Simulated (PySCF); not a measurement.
**methylamine (CH₅N): electronic excitations and core binding energies**

Wanted: the electronic excitations and core binding energies of methylamine (CH₅N) (`CN`), by calculation.

The runs use PySCF 2.14.0, with density-fitted response routines of our own; the level of theory stands in each step. All values are computed, except where a source is named. Atoms count from 0, in the outputs and in this text.

**1. The starting structure**

7 atoms, charge 0, multiplicity 1; geometry from: GFN2-xTB.

Bonds of the start (Å): C0–N1 1.45, C0–H2 1.09, C0–H3 1.10, C0–H4 1.09, N1–H5 1.01, N1–H6 1.01.

**2. Ultraviolet spectrum: wB97X-D/def2-SVPD**

What the job is given:

```
{"job": {"kind": "uv", "xc": "wB97X-D", "basis": "def2-SVPD", "nstates": 8, "ntriplets": 3}, "charge": 0, "multiplicity": 1}
C     -0.571773     0.039866    -0.001509
N      0.852786     0.106816     0.275339
H     -1.063477    -0.469310     0.826799
H     -0.830447    -0.484644    -0.932947
H     -0.960927     1.055851    -0.060293
H      1.242247    -0.827562     0.344844
H      1.334925     0.583888    -0.479311
```

Level: TDDFT wB97X-D/def2-SVPD, vertical, gas phase, core orbitals frozen in the response.

**Question.** This job is followed by: delta-SCF UKS SCAN, pcX-2 on the ionised atom, pcseg-1 elsewhere, spin-free X2C. Predict these results of the whole session: lowest singlet (wB97X-D/def2-SVPD); brightest single state of those computed; lowest triplet; C1s binding energies, SCAN/pcX-2; N1s binding energies, SCAN/pcX-2.

**Answer**, as computed:

| quantity | value |
| --- | --- |
| lowest singlet (wB97X-D/def2-SVPD) | 6.47 eV (192 nm), f = 0.010 |
| brightest single state of those computed | state 4, 9.03 eV, f = 0.088 |
| lowest triplet | 6.27 eV |
| C1s binding energies, SCAN/pcX-2 | C0 291.50 eV |
| N1s binding energies, SCAN/pcX-2 | N1 405.09 eV |

What this shows: The lowest singlet, at 6.47 eV, is HOMO→LUMO 0.88, HOMO→LUMO+1 0.11 and is weak; of the 8 states computed, the strongest absorption comes from state 4 at 9.03 eV. The lowest triplet lies 0.20 eV below the lowest singlet (triplets in Tamm-Dancoff, singlets in full TDDFT). States above −ε(HOMO) lie where TDDFT describes them poorly and they hang on the basis; the brightest is among them. At SCAN/pcX-2 the measured binding energy compared here is missed by -0.01 eV.

**Sources of the measured values.**

Qian, Crumlin, Prendergast, Phys. Chem. Chem. Phys. 2022, 24, 2243 reports, for the gas: N1s binding energy of N1 405.1 eV.

Time and hardware: of two timed runs behind this (inputs of 7 atoms), the shorter took 2.6 s of wall time and the longer 3.2 s, on one thread (processor not recorded). Among them: TDDFT wB97X-D/def2-SVPD, 2.6 s.
